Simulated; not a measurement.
Rock-salt SrS, treated with PBE (plane waves, PAW).

Run with plane-wave cutoff 520 eV, 10×10×10 k mesh, Fermi–Dirac smearing 0.01 eV, scalar-relativistic PAW data made under PBE.

The volume scan:

```csv
V (Å³/atom),E − E_lowest (meV/atom)
26.108,16.93
26.663,7.25
27.218,1.75
27.774,0.00
28.329,1.62
28.885,6.27
29.440,13.66
```

Problem. What bulk modulus B0 and pressure derivative B′ does a third-order Birch–Murnaghan fit give?

Solution. V0 = 27.775 Å³/atom, B0 = 48.6 GPa, B′ = 4.3 (fit to the energies at full precision).

Measured, for comparison: equilibrium volume per atom 27.32 Å³/atom (temperature not stated, not corrected to a static lattice; as tabulated in Roshan et al. (2021), arXiv:2110.13857). Computed (rounded) less measured: equilibrium volume per atom +1.7 %.

Computed values are for the static lattice.

Cost on a shared machine: very roughly 22 core-seconds.
